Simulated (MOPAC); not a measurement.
A run for MOPAC: PM7 on CH4 (SMILES C).

```
PM7 1SCF PRECISE CHARGE=0 THREADS=1
CH4

C     -0.02331446 1    -0.00315736 1     0.11219479 1
H     -0.92380223 1    -0.61666894 1     0.13498743 1
H      0.61089034 1    -0.24874705 1     0.96280025 1
H      0.51752227 1    -0.19591626 1    -0.81338865 1
H     -0.30088969 1     1.05004129 1     0.15171320 1
```

Output:

```
*******************************************************************************
 **                                                                           **
 **                              MOPAC v23.2.5                                **
 **                                                                           **
 *******************************************************************************
 ** MOPAC's Digital Object Identifier: https://doi.org/10.5281/zenodo.6511958 **
 **                                                                           **
 ** Please cite the open-source release paper for use of this MOPAC version:  **
 ** J. E. Moussa and J. J. P. Stewart (2026)                                  **
 ** MOPAC: An open-source semiempirical molecular orbital program             **
 ** J. Open Source Softw., 11(119), 8025, https://doi.org/10.21105/joss.08025 **
 *******************************************************************************

                              PM7 CALCULATION RESULTS

 *******************************************************************************
 *  PM7        - The PM7 Hamiltonian to be used
 *
 *
 *
 *                 CHARGE ON SYSTEM = 0
 *
 *
 *
 *  PRECISE    - TIGHTER CRITERIA TO BE USED
 *  1SCF       - DO 1 SCF AND THEN STOP
 *  THREADS=1  - MULTI-THREADING NOT USED
 *  T=         - A TIME OF 172800.0 SECONDS REQUESTED
 *  DUMP=N     - RESTART FILE WRITTEN EVERY 7200.0 SECONDS REQUESTED
 *******************************************************************************
PM7 1SCF PRECISE CHARGE=0 THREADS=1
 CH4

   ATOM   CHEMICAL          X               Y               Z
  NUMBER   SYMBOL      (ANGSTROMS)     (ANGSTROMS)     (ANGSTROMS)

     1       C         -0.02331446  *  -0.00315736  *   0.11219479  *
     2       H         -0.92380223  *  -0.61666894  *   0.13498743  *
     3       H          0.61089034  *  -0.24874705  *   0.96280025  *
     4       H          0.51752227  *  -0.19591626  *  -0.81338865  *
     5       H         -0.30088969  *   1.05004129  *   0.15171320  *



          CARTESIAN COORDINATES

    NO.       ATOM           X           Y           Z

     1         C         -0.0233     -0.0032      0.1122
     2         H         -0.9238     -0.6167      0.1350
     3         H          0.6109     -0.2487      0.9628
     4         H          0.5175     -0.1959     -0.8134
     5         H         -0.3009      1.0500      0.1517

 General Reference for PM7:
 "Optimization of Parameters for Semiempirical Methods VI: More Modifications to the
 NDDO Approximations and Re-optimization of Parameters", J. J. P. Stewart, J. Mol. Mod., 1:32, 19 (2013)
 https://link.springer.com/article/10.1007/s00894-012-1667-x

           Empirical Formula: C H4  =     5 atoms



      MOLECULAR POINT GROUP   :   C1


      RHF CALCULATION, NO. OF DOUBLY OCCUPIED LEVELS = 4


 -------------------------------------------------------------------------------
 PM7 1SCF PRECISE CHARGE=0 THREADS=1
 CH4



     1SCF WAS SPECIFIED, SO BFGS WAS NOT USED
     SCF FIELD WAS ACHIEVED


                              PM7 CALCULATION
                                                       MOPAC v23.2.5 Linux




          FINAL HEAT OF FORMATION =        -14.37544 KCAL/MOL =     -60.14684 KJ/MOL


          COSMO AREA              =         54.76 SQUARE ANGSTROMS
          COSMO VOLUME            =         37.04 CUBIC ANGSTROMS

          IONIZATION POTENTIAL    =         13.683270 EV
          HOMO LUMO ENERGIES (EV) =        -13.683  5.886
          NO. OF FILLED LEVELS    =          4
          MOLECULAR WEIGHT        =         16.0426         POINT GROUP:  C1

          MOLECULAR DIMENSIONS (Angstroms)

            Atom       Atom       Distance
            H     5    H     3     1.78215
            H     2    H     4     1.77591
            H     2    H     5     1.25819


          SCF CALCULATIONS        =          1





   ATOM   CHEMICAL          X               Y               Z
  NUMBER   SYMBOL      (ANGSTROMS)     (ANGSTROMS)     (ANGSTROMS)

     1       C         -0.02331446  *  -0.00315736  *   0.11219479  *
     2       H         -0.92380223  *  -0.61666894  *   0.13498743  *
     3       H          0.61089034  *  -0.24874705  *   0.96280025  *
     4       H          0.51752227  *  -0.19591626  *  -0.81338865  *
     5       H         -0.30088969  *   1.05004129  *   0.15171320  *

                             CARTESIAN COORDINATES

   1    C       -0.023314460    -0.003157360     0.112194790
   2    H       -0.923802230    -0.616668940     0.134987430
   3    H        0.610890340    -0.248747050     0.962800250
   4    H        0.517522270    -0.195916260    -0.813388650
   5    H       -0.300889690     1.050041290     0.151713200


           Empirical Formula: C H4  =     5 atoms



      MOLECULAR POINT GROUP   :   C1


                  EIGENVALUES
 -24.92497 -13.71831 -13.69667 -13.68327   5.88631   5.89155   5.90704   7.37593


              NET ATOMIC CHARGES AND DIPOLE CONTRIBUTIONS

  ATOM NO.   TYPE          CHARGE      No. of ELECS.   s-Pop       p-Pop
    1          C          -0.602619        4.6026     1.04703     3.55559
    2          H           0.150673        0.8493     0.84933
    3          H           0.150874        0.8491     0.84913
    4          H           0.150399        0.8496     0.84960
    5          H           0.150673        0.8493     0.84933
 DIPOLE           X         Y         Z       TOTAL
 POINT-CHG.    -0.002     0.001    -0.007     0.008
 HYBRID        -0.001     0.000    -0.006     0.006
 SUM           -0.003     0.001    -0.013     0.013


          ATOMIC ORBITAL ELECTRON POPULATIONS

     Atom    s        px        py        pz
    1  C   1.04703   1.18524   1.18522   1.18513
    2  H   0.84933
    3  H   0.84913
    4  H   0.84960
    5  H   0.84933

 **********************
 *                    *
 * JOB ENDED NORMALLY *
 *                    *
 **********************




 == MOPAC DONE ==
```

The run finished.

Cost: very roughly 0.03 core-seconds.
